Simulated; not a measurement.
# B₂H₂ (triplet): correlated methods under varied settings at distance B1–H3 = 2.197 Å

Aim: run B₂H₂ (triplet) at one geometry under a spread of methods and options, and see what each costs and gives.

Program: an electronic-structure code, Gaussian basis. Level of theory: the settings change from run to run. These are calculated values, not measurements.

20 further runs of the same task are left out: 2 for a mislabelled method, 12 that didn't finish, 6 set aside as unsound or not needed.

## (1) The geometry

The geometry derives from a PBE0/def2-TZVP stationary point (not a proven minimum). One bond is set to the value named and the two fragments are kept rigid.

4 atoms, charge 0, spin multiplicity 3.

Atoms are counted from 1 here; the program's logs count them from 0.

Bond lengths: B1–B2 1.585 Å, B1–H4 1.197 Å. Angles: B2–B1–H4 118.9°.

## (2) NEVPT2(6,4)/6-31G

Input file in.yaml:

```yaml
crystal:
  periodic: [false, false, false]
  atoms:
    - {symbol: B, position_ang: [0.000000, -0.037336, 0.655021]}
    - {symbol: B, position_ang: [0.000000, -0.037336, -0.930061]}
    - {symbol: H, position_ang: [0.000000, 1.886131, 1.716662]}
    - {symbol: H, position_ang: [0.000000, -1.085204, 1.233383]}
basis:
  gaussian: {orbitals: 6-31G, fitting: {mean_field: def2-universal-jkfit}}
magnetization: {spin_polarized: false, initial_magnetization: 2}
correlation: {method: sc_nevpt2, electrons: all, active_space: {window: {electrons: 6, orbitals: 4}, states: [{multiplicity: 3, weights: [1, 1, 1]}], root: 2}}
```

The run is started by

```
$ dft run in.yaml --threads 1 --pin off --events-out ev --progress --plain --max-ram 2393MiB
```

Log:

```text
Functional definition: HF
  name "HF"
  cite "Fock, Z. Phys. 61, 126 (1930) doi:10.1007/BF01340294"
  parent pbe
  exchange = exact_x
  correlation = 0
186 factors; integrals over basis functions are off by at most 1.5e-1 eV
mean field evaluation 1: about -1364.8018 eV, gradient 1.1e1 eV
mean field evaluation 2: about -1366.1089 eV, gradient 6.1e0 eV
mean field evaluation 4: about -1366.9578 eV, gradient 1.7e0 eV
mean field evaluation 8: about -1367.0410 eV, gradient 1.0e-3 eV
mean field evaluation 16: about -1365.4980 eV, gradient 1.0e-6 eV
mean field evaluation 32: about -1365.8785 eV, gradient 7.8e-1 eV
mean field -1367.04096424 eV, -50.2378288221 hartree, gradient 2.7e-6 eV, S^2 2.000000; 6 other end points of the search recorded, 0 dependent functions left out
reference -1367.04096424 eV, -50.2378288221 hartree; 7, 5 occupied and 15, 17 virtual orbitals, 186 factors
state -1365.66988007 eV, -50.1874424082 hartree
state -1364.35257314 eV, -50.1390322717 hartree
state -1363.57354393 eV, -50.1104034760 hartree
state -1365.66988007 eV, -50.1874424082 hartree; corrected -1368.87230385 eV, -50.3051293114 hartree
state -1364.35257314 eV, -50.1390322717 hartree; corrected -1367.05419993 eV, -50.2383152248 hartree
state -1363.57354393 eV, -50.1104034760 hartree; corrected -1366.50523269 eV, -50.2181410510 hartree
Total energy: -1366.50523269 eV, -50.2181410510 hartree
```

Wall time 0.21 s (1 thread of Intel Xeon 6975P-C, shared host).

From the report: 6 determinants; active occupations (of the averaged states) 2.00, 1.33, 1.33, 1.33.

## (3) MRCISD+Q(relaxed)(4,8)/STO-3G

Input file in.yaml:

```yaml
crystal:
  periodic: [false, false, false]
  atoms:
    - {symbol: B, position_ang: [0.000000, -0.037336, 0.655021]}
    - {symbol: B, position_ang: [0.000000, -0.037336, -0.930061]}
    - {symbol: H, position_ang: [0.000000, 1.886131, 1.716662]}
    - {symbol: H, position_ang: [0.000000, -1.085204, 1.233383]}
basis:
  gaussian: {orbitals: STO-3G}
magnetization: {spin_polarized: false, initial_magnetization: 2}
correlation: {method: fic_mrcisd_q_relaxed, electrons: outside_noble_gas, active_space: {window: {electrons: 4, orbitals: 8}, states: [{multiplicity: 3, weights: [0.5, 1, 0.5, 0.5]}]}}
accuracy: high
```

Launched as before.

Log:

```text
Functional definition: HF
  name "HF"
  cite "Fock, Z. Phys. 61, 126 (1930) doi:10.1007/BF01340294"
  parent pbe
  exchange = exact_x
  correlation = 0
187 factors; integrals over basis functions are off by at most 3.3e-8 eV
mean field evaluation 1: about -1343.1598 eV, gradient 1.4e1 eV
mean field evaluation 2: about -1343.1728 eV, gradient 1.4e1 eV
mean field evaluation 4: about -1345.7281 eV, gradient 4.6e0 eV
mean field evaluation 8: about -1346.8689 eV, gradient 9.5e-1 eV
mean field evaluation 16: about -1346.8890 eV, gradient 2.3e-7 eV
mean field evaluation 32: about -1345.6592 eV, gradient 5.3e-2 eV
mean field evaluation 64: about -1345.9080 eV, gradient 2.8e-2 eV
mean field evaluation 96: about -1346.6004 eV, gradient 4.5e0 eV
mean field evaluation 128: about -1345.8752 eV, gradient 3.8e-1 eV
mean field -1346.88904461 eV, -49.4972594351 hartree, gradient 2.0e-8 eV, S^2 2.000000; 15 other end points of the search recorded, 0 dependent functions left out
reference -1346.88904461 eV, -49.4972594351 hartree; 7, 5 occupied and 5, 7 virtual orbitals, 187 factors
state -1349.49619015 eV, -49.5930702667 hartree
state -1348.12616414 eV, -49.5427227392 hartree
state -1347.75760610 eV, -49.5291784812 hartree
state -1346.73567520 eV, -49.4916232133 hartree
contracted CI cycle   1: correlation 0.00000000 eV, 0.0000000000 hartree, residual 7.61e0 eV
contracted CI cycle   2: correlation -1.44901748 eV, -0.0532504103 hartree, residual 1.96e0 eV
contracted CI cycle   3: correlation -1.57197854 eV, -0.0577691457 hartree, residual 5.77e-1 eV
contracted CI cycle   4: correlation -1.58304473 eV, -0.0581758207 hartree, residual 3.34e-1 eV
contracted CI cycle   5: correlation -1.58722178 eV, -0.0583293246 hartree, residual 1.81e-1 eV
contracted CI cycle   6: correlation -1.58825871 eV, -0.0583674310 hartree, residual 1.02e-1 eV
contracted CI cycle   7: correlation -1.58861951 eV, -0.0583806901 hartree, residual 5.14e-2 eV
contracted CI cycle   8: correlation -1.58872878 eV, -0.0583847059 hartree, residual 3.38e-2 eV
contracted CI cycle   9: correlation -1.58876795 eV, -0.0583861451 hartree, residual 2.32e-2 eV
contracted CI cycle  10: correlation -1.58878549 eV, -0.0583867899 hartree, residual 1.26e-2 eV
contracted CI cycle  11: correlation -1.58879055 eV, -0.0583869757 hartree, residual 6.12e-3 eV
contracted CI cycle  12: correlation -1.58879162 eV, -0.0583870151 hartree, residual 3.00e-3 eV
contracted CI cycle  13: correlation -1.58879187 eV, -0.0583870242 hartree, residual 1.27e-3 eV
contracted CI cycle  14: correlation -1.58879192 eV, -0.0583870261 hartree, residual 5.72e-4 eV
contracted CI cycle  15: correlation -1.58879193 eV, -0.0583870265 hartree, residual 3.00e-4 eV
contracted CI cycle  16: correlation -1.58879193 eV, -0.0583870266 hartree, residual 1.44e-4 eV
contracted CI cycle  17: correlation -1.58879193 eV, -0.0583870266 hartree, residual 7.24e-5 eV
contracted CI cycle  18: correlation -1.58879193 eV, -0.0583870266 hartree, residual 3.52e-5 eV
contracted CI cycle  19: correlation -1.58879193 eV, -0.0583870266 hartree, residual 1.33e-5 eV
contracted CI cycle  20: correlation -1.58879193 eV, -0.0583870266 hartree, residual 6.18e-6 eV
state -1349.49619015 eV, -49.5930702667 hartree; corrected -1351.17788544 eV, -49.6548714285 hartree
contracted CI cycle   1: correlation -0.00000000 eV, -0.0000000000 hartree, residual 7.23e0 eV
contracted CI cycle   2: correlation -1.28100448 eV, -0.0470760463 hartree, residual 1.76e0 eV
contracted CI cycle   3: correlation -1.36584528 eV, -0.0501938881 hartree, residual 4.57e-1 eV
contracted CI cycle   4: correlation -1.37278121 eV, -0.0504487790 hartree, residual 1.99e-1 eV
contracted CI cycle   5: correlation -1.37400804 eV, -0.0504938641 hartree, residual 9.78e-2 eV
contracted CI cycle   6: correlation -1.37438175 eV, -0.0505075978 hartree, residual 5.55e-2 eV
contracted CI cycle   7: correlation -1.37450640 eV, -0.0505121784 hartree, residual 3.61e-2 eV
contracted CI cycle   8: correlation -1.37456633 eV, -0.0505143810 hartree, residual 2.42e-2 eV
contracted CI cycle   9: correlation -1.37458834 eV, -0.0505151897 hartree, residual 1.21e-2 eV
contracted CI cycle  10: correlation -1.37459324 eV, -0.0505153700 hartree, residual 5.09e-3 eV
contracted CI cycle  11: correlation -1.37459418 eV, -0.0505154045 hartree, residual 2.46e-3 eV
contracted CI cycle  12: correlation -1.37459441 eV, -0.0505154129 hartree, residual 1.30e-3 eV
contracted CI cycle  13: correlation -1.37459448 eV, -0.0505154153 hartree, residual 7.17e-4 eV
contracted CI cycle  14: correlation -1.37459450 eV, -0.0505154161 hartree, residual 4.40e-4 eV
contracted CI cycle  15: correlation -1.37459451 eV, -0.0505154165 hartree, residual 2.91e-4 eV
contracted CI cycle  16: correlation -1.37459451 eV, -0.0505154167 hartree, residual 1.66e-4 eV
contracted CI cycle  17: correlation -1.37459451 eV, -0.0505154167 hartree, residual 9.03e-5 eV
contracted CI cycle  18: correlation -1.37459452 eV, -0.0505154167 hartree, residual 5.97e-5 eV
contracted CI cycle  19: correlation -1.37459452 eV, -0.0505154167 hartree, residual 4.54e-5 eV
contracted CI cycle  20: correlation -1.37459452 eV, -0.0505154167 hartree, residual 3.07e-5 eV
contracted CI cycle  21: correlation -1.37459452 eV, -0.0505154167 hartree, residual 1.56e-5 eV
contracted CI cycle  22: correlation -1.37459452 eV, -0.0505154167 hartree, residual 7.56e-6 eV
contracted CI cycle  23: correlation -1.37459452 eV, -0.0505154167 hartree, residual 4.79e-6 eV
contracted CI cycle  24: correlation -1.37459452 eV, -0.0505154167 hartree, residual 2.52e-6 eV
state -1348.12616414 eV, -49.5427227392 hartree; corrected -1349.55998779 eV, -49.5954147867 hartree
contracted CI cycle   1: correlation 0.00000000 eV, 0.0000000000 hartree, residual 7.50e0 eV
contracted CI cycle   2: correlation -1.42900392 eV, -0.0525149255 hartree, residual 1.90e0 eV
contracted CI cycle   3: correlation -1.54305944 eV, -0.0567063885 hartree, residual 5.27e-1 eV
contracted CI cycle   4: correlation -1.55658577 eV, -0.0572034718 hartree, residual 3.89e-1 eV
contracted CI cycle   5: correlation -1.56690708 eV, -0.0575827730 hartree, residual 4.59e-1 eV
contracted CI cycle   6: correlation -1.59652541 eV, -0.0586712268 hartree, residual 1.12e0 eV
contracted CI cycle   7: correlation -1.51518730 eV, -0.0556821063 hartree, residual 1.06e0 eV
contracted CI cycle   8: correlation -1.54081373 eV, -0.0566238602 hartree, residual 3.80e-1 eV
contracted CI cycle   9: correlation -1.54621415 eV, -0.0568223220 hartree, residual 2.12e-1 eV
contracted CI cycle  10: correlation -1.54814591 eV, -0.0568933128 hartree, residual 1.26e-1 eV
contracted CI cycle  11: correlation -1.54888940 eV, -0.0569206357 hartree, residual 8.93e-2 eV
contracted CI cycle  12: correlation -1.54924995 eV, -0.0569338855 hartree, residual 6.42e-2 eV
contracted CI cycle  13: correlation -1.54953973 eV, -0.0569445347 hartree, residual 7.55e-2 eV
contracted CI cycle  14: correlation -1.55044710 eV, -0.0569778799 hartree, residual 2.13e-1 eV
contracted CI cycle  15: correlation -1.54807337 eV, -0.0568906470 hartree, residual 1.86e-1 eV
contracted CI cycle  16: correlation -1.54888182 eV, -0.0569203569 hartree, residual 5.35e-2 eV
contracted CI cycle  17: correlation -1.54897688 eV, -0.0569238505 hartree, residual 2.82e-2 eV
contracted CI cycle  18: correlation -1.54900818 eV, -0.0569250005 hartree, residual 1.44e-2 eV
contracted CI cycle  19: correlation -1.54901625 eV, -0.0569252973 hartree, residual 9.10e-3 eV
contracted CI cycle  20: correlation -1.54901997 eV, -0.0569254340 hartree, residual 7.65e-3 eV
contracted CI cycle  21: correlation -1.54902503 eV, -0.0569256198 hartree, residual 1.16e-2 eV
contracted CI cycle  22: correlation -1.54895358 eV, -0.0569229943 hartree, residual 8.99e-2 eV
contracted CI cycle  23: correlation -1.54901050 eV, -0.0569250861 hartree, residual 8.77e-3 eV
contracted CI cycle  24: correlation -1.54901323 eV, -0.0569251864 hartree, residual 4.28e-3 eV
contracted CI cycle  25: correlation -1.54901391 eV, -0.0569252113 hartree, residual 2.49e-3 eV
contracted CI cycle  26: correlation -1.54901412 eV, -0.0569252191 hartree, residual 1.62e-3 eV
contracted CI cycle  27: correlation -1.54901426 eV, -0.0569252240 hartree, residual 1.13e-3 eV
contracted CI cycle  28: correlation -1.54901436 eV, -0.0569252276 hartree, residual 1.35e-3 eV
contracted CI cycle  29: correlation -1.54901461 eV, -0.0569252371 hartree, residual 3.16e-3 eV
contracted CI cycle  30: correlation -1.54901378 eV, -0.0569252066 hartree, residual 4.27e-3 eV
contracted CI cycle  31: correlation -1.54901413 eV, -0.0569252193 hartree, residual 1.24e-3 eV
contracted CI cycle  32: correlation -1.54901419 eV, -0.0569252214 hartree, residual 6.61e-4 eV
contracted CI cycle  33: correlation -1.54901420 eV, -0.0569252220 hartree, residual 4.23e-4 eV
contracted CI cycle  34: correlation -1.54901421 eV, -0.0569252223 hartree, residual 2.76e-4 eV
contracted CI cycle  35: correlation -1.54901421 eV, -0.0569252224 hartree, residual 1.77e-4 eV
contracted CI cycle  36: correlation -1.54901422 eV, -0.0569252225 hartree, residual 1.74e-4 eV
contracted CI cycle  37: correlation -1.54901422 eV, -0.0569252226 hartree, residual 3.59e-4 eV
contracted CI cycle  38: correlation -1.54901421 eV, -0.0569252221 hartree, residual 5.57e-4 eV
contracted CI cycle  39: correlation -1.54901421 eV, -0.0569252223 hartree, residual 1.48e-4 eV
contracted CI cycle  40: correlation -1.54901421 eV, -0.0569252224 hartree, residual 9.10e-5 eV
contracted CI cycle  41: correlation -1.54901421 eV, -0.0569252224 hartree, residual 5.14e-5 eV
contracted CI cycle  42: correlation -1.54901421 eV, -0.0569252224 hartree, residual 3.35e-5 eV
contracted CI cycle  43: correlation -1.54901421 eV, -0.0569252224 hartree, residual 2.42e-5 eV
contracted CI cycle  44: correlation -1.54901421 eV, -0.0569252224 hartree, residual 2.75e-5 eV
contracted CI cycle  45: correlation -1.54901421 eV, -0.0569252224 hartree, residual 1.00e-4 eV
contracted CI cycle  46: correlation -1.54901421 eV, -0.0569252224 hartree, residual 6.37e-5 eV
contracted CI cycle  47: correlation -1.54901421 eV, -0.0569252224 hartree, residual 1.96e-5 eV
contracted CI cycle  48: correlation -1.54901421 eV, -0.0569252224 hartree, residual 8.22e-6 eV
contracted CI cycle  49: correlation -1.54901421 eV, -0.0569252224 hartree, residual 4.99e-6 eV
contracted CI cycle  50: correlation -1.54901421 eV, -0.0569252224 hartree, residual 3.27e-6 eV
contracted CI cycle  51: correlation -1.54901421 eV, -0.0569252224 hartree, residual 2.85e-6 eV
contracted CI cycle  52: correlation -1.54901421 eV, -0.0569252224 hartree, residual 5.60e-6 eV
contracted CI cycle  53: correlation -1.54901421 eV, -0.0569252224 hartree, residual 3.19e-5 eV
contracted CI cycle  54: correlation -1.54901421 eV, -0.0569252224 hartree, residual 3.84e-6 eV
contracted CI cycle  55: correlation -1.54901421 eV, -0.0569252224 hartree, residual 1.69e-6 eV
contracted CI cycle  56: correlation -1.54901421 eV, -0.0569252224 hartree, residual 8.52e-7 eV
state -1347.75760610 eV, -49.5291784812 hartree; corrected -1349.39305991 eV, -49.5892803004 hartree
contracted CI cycle   1: correlation -0.00000000 eV, -0.0000000000 hartree, residual 7.79e0 eV
contracted CI cycle   2: correlation -1.56816493 eV, -0.0576289984 hartree, residual 2.12e0 eV
contracted CI cycle   3: correlation -1.70299665 eV, -0.0625839727 hartree, residual 6.58e-1 eV
contracted CI cycle   4: correlation -1.71836245 eV, -0.0631486553 hartree, residual 3.78e-1 eV
contracted CI cycle   5: correlation -1.72501431 eV, -0.0633931067 hartree, residual 2.66e-1 eV
contracted CI cycle   6: correlation -1.72879027 eV, -0.0635318708 hartree, residual 1.75e-1 eV
contracted CI cycle   7: correlation -1.73033431 eV, -0.0635886132 hartree, residual 1.01e-1 eV
contracted CI cycle   8: correlation -1.73091222 eV, -0.0636098508 hartree, residual 9.14e-2 eV
contracted CI cycle   9: correlation -1.73151038 eV, -0.0636318328 hartree, residual 1.15e-1 eV
contracted CI cycle  10: correlation -1.73436733 eV, -0.0637368236 hartree, residual 3.35e-1 eV
contracted CI cycle  11: correlation -1.72124334 eV, -0.0632545259 hartree, residual 5.11e-1 eV
contracted CI cycle  12: correlation -1.72664359 eV, -0.0634529815 hartree, residual 1.26e-1 eV
contracted CI cycle  13: correlation -1.72729250 eV, -0.0634768285 hartree, residual 7.00e-2 eV
contracted CI cycle  14: correlation -1.72750940 eV, -0.0634847995 hartree, residual 4.39e-2 eV
contracted CI cycle  15: correlation -1.72759553 eV, -0.0634879645 hartree, residual 2.79e-2 eV
contracted CI cycle  16: correlation -1.72763288 eV, -0.0634893374 hartree, residual 1.80e-2 eV
contracted CI cycle  17: correlation -1.72764684 eV, -0.0634898504 hartree, residual 1.08e-2 eV
contracted CI cycle  18: correlation -1.72765157 eV, -0.0634900243 hartree, residual 6.06e-3 eV
contracted CI cycle  19: correlation -1.72765343 eV, -0.0634900924 hartree, residual 5.30e-3 eV
contracted CI cycle  20: correlation -1.72765548 eV, -0.0634901677 hartree, residual 6.10e-3 eV
contracted CI cycle  21: correlation -1.72766199 eV, -0.0634904071 hartree, residual 1.37e-2 eV
contracted CI cycle  22: correlation -1.72755499 eV, -0.0634864750 hartree, residual 1.02e-1 eV
contracted CI cycle  23: correlation -1.72763774 eV, -0.0634895158 hartree, residual 9.54e-3 eV
contracted CI cycle  24: correlation -1.72764111 eV, -0.0634896397 hartree, residual 4.67e-3 eV
contracted CI cycle  25: correlation -1.72764206 eV, -0.0634896746 hartree, residual 2.91e-3 eV
contracted CI cycle  26: correlation -1.72764253 eV, -0.0634896921 hartree, residual 2.08e-3 eV
contracted CI cycle  27: correlation -1.72764279 eV, -0.0634897014 hartree, residual 1.43e-3 eV
contracted CI cycle  28: correlation -1.72764287 eV, -0.0634897045 hartree, residual 8.33e-4 eV
contracted CI cycle  29: correlation -1.72764290 eV, -0.0634897054 hartree, residual 5.12e-4 eV
contracted CI cycle  30: correlation -1.72764291 eV, -0.0634897059 hartree, residual 3.62e-4 eV
contracted CI cycle  31: correlation -1.72764292 eV, -0.0634897062 hartree, residual 2.87e-4 eV
contracted CI cycle  32: correlation -1.72764292 eV, -0.0634897064 hartree, residual 3.79e-4 eV
contracted CI cycle  33: correlation -1.72764296 eV, -0.0634897076 hartree, residual 1.10e-3 eV
contracted CI cycle  34: correlation -1.72764280 eV, -0.0634897020 hartree, residual 2.03e-3 eV
contracted CI cycle  35: correlation -1.72764287 eV, -0.0634897045 hartree, residual 4.13e-4 eV
contracted CI cycle  36: correlation -1.72764288 eV, -0.0634897048 hartree, residual 1.88e-4 eV
contracted CI cycle  37: correlation -1.72764288 eV, -0.0634897048 hartree, residual 1.01e-4 eV
contracted CI cycle  38: correlation -1.72764288 eV, -0.0634897048 hartree, residual 6.42e-5 eV
contracted CI cycle  39: correlation -1.72764288 eV, -0.0634897048 hartree, residual 4.62e-5 eV
contracted CI cycle  40: correlation -1.72764288 eV, -0.0634897048 hartree, residual 3.22e-5 eV
contracted CI cycle  41: correlation -1.72764288 eV, -0.0634897048 hartree, residual 2.20e-5 eV
contracted CI cycle  42: correlation -1.72764288 eV, -0.0634897048 hartree, residual 1.60e-5 eV
contracted CI cycle  43: correlation -1.72764288 eV, -0.0634897048 hartree, residual 1.98e-5 eV
contracted CI cycle  44: correlation -1.72764288 eV, -0.0634897048 hartree, residual 4.19e-5 eV
contracted CI cycle  45: correlation -1.72764288 eV, -0.0634897048 hartree, residual 1.63e-4 eV
contracted CI cycle  46: correlation -1.72764288 eV, -0.0634897048 hartree, residual 2.56e-5 eV
contracted CI cycle  47: correlation -1.72764288 eV, -0.0634897048 hartree, residual 1.04e-5 eV
contracted CI cycle  48: correlation -1.72764288 eV, -0.0634897048 hartree, residual 4.37e-6 eV
contracted CI cycle  49: correlation -1.72764288 eV, -0.0634897048 hartree, residual 2.28e-6 eV
contracted CI cycle  50: correlation -1.72764288 eV, -0.0634897048 hartree, residual 1.31e-6 eV
state -1346.73567520 eV, -49.4916232133 hartree; corrected -1348.58074969 eV, -49.5594284501 hartree
Total energy: -1349.65433412 eV, -49.5988819505 hartree
```

Run time: 6.5 s. Hardware: 1 thread of Intel Xeon 6975P-C, shared host.

From the report: 384 determinants; active occupations (of the averaged states) 1.41, 1.01, 0.74, 0.61, 0.17, 0.06, 0.00, 0.00.

(Continued in part 2 of 2.)
